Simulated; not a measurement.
**CrSBr, first-principles data**

CrSBr:
```yaml
crystal:
  lattice:
    - [3.48737, 0.00000, 0.00000]
    - [0.00000, 4.66091, 0.00000]
    - [0.00000, 0.00000, 8.37269]
  atoms:
    - { symbol: Cr, position: [0.50000, 0.00000, 0.87847] }
    - { symbol: Cr, position: [0.00000, 0.50000, 0.12153] }
    - { symbol: S, position: [0.50000, 0.50000, 0.93252] }
    - { symbol: S, position: [0.00000, 0.00000, 0.06748] }
    - { symbol: Br, position: [0.00000, 0.00000, 0.66661] }
    - { symbol: Br, position: [0.50000, 0.50000, 0.33339] }
```
The run is spin-polarised; directions of the spins, atom by atom: ↑ ↑ 0 0 0 0.

Space group Pmmn (No. 59); conventional cell a = 3.487 Å, b = 4.661 Å, c = 8.373 Å, α = β = γ = 90.00°.

Method: plane-wave PAW PBEsol. The cell and atoms are relaxed at this level. Other levels are named where they apply.

Cell and energy:

```yaml
volume_per_atom: 22.68 Å³
density: 4.00 g/cm³
Formation energy from the elements (no fitted shifts): -0.74 eV/atom
```

Electronic structure:

```yaml
band_gap: 0.30 eV (direct)
valence_band_maximum: at Z (k = 0.000, 0.000, 0.500 in fractions of the reciprocal vectors)
conduction_band_minimum: at Z (k = 0.000, 0.000, 0.500 in fractions of the reciprocal vectors)
electron_effective_mass: 0.15, 2.7, 4.1 mₑ (principal values)
hole_effective_mass: 0.16, 1.8, 2.3 mₑ (principal values)
```

Magnetism:

```yaml
magnetic_order: ferromagnetic
net_moment: 1.00 μB per atom
```

Measured values beside these (the calculation is for a static lattice, so differences also hold thermal and zero-point effects unless the basis says static lattice):

```tsv
quantity	measured	PBEsol	basis and source
gap (eV)	1.50	0.30 (no spin–orbit coupling)	scanning tunnelling spectroscopy, bulk; below room temperature; 150 K; as given in Evan J. Telford, Avalon H. Dismukes, Kihong Lee et al., Advanced Materials (2020), arXiv:2005.06110
```

The workflow started from a Materials Project entry (that database holds measured and hypothetical structures alike); the Crystallography Open Database copy checked does not list it. Whether it is the stable phase at ambient conditions was not checked. The cell was relaxed with PBEsol under the symmetry of its start; whether a distortion lowers the energy is not shown. Spin order of the final state: ferromagnetic, chosen from 5 collinear starts compared on coarse meshes (ties went to the first, and starts can fall back to one state), not a proven ground state. No Hubbard U is applied. A crystal of weakly bound layers computed without a dispersion correction: the cell and the soft elastic constants depend strongly on that. Point labels and valley counts follow the cell and symmetry of the run, lower than the named group. The references are the lowest solids computed at this level, not always the standard phases. Spin–orbit coupling is left out wherever it is not named.

Potentials: the later of the program's two PAW sets.
